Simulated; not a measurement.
Q: KBr (rock salt, Fm-3m) is relaxed with HSE06 in a plane-wave PAW code. What lattice parameters of the conventional cell result?

A: a = 6.666 Å.

Q: Is it a metal or does it have a gap at this level?

A: A gap of 5.52 eV, direct.

Measured, for comparison: gap (eV) 7.40 [temperature not stated; as given in arXiv:cond-mat/9809176] against 5.52; a (Å) 6.541 [0 K or low temperature; as given in Klaus Doll, Hermann Stoll, Physical review. B, Condensed matter (1998), arXiv:cond-mat/9801031] against 6.666. The calculation is for a static lattice.

The cell was relaxed with HSE06 under the symmetry of its start. The hybrid was solved on a coarse mesh, the path and, where they were found, the r²SCAN edge points; its band edges are the extreme levels among these. Spin–orbit coupling is left out wherever it is not named.

Potentials: the later of the program's two PAW sets.
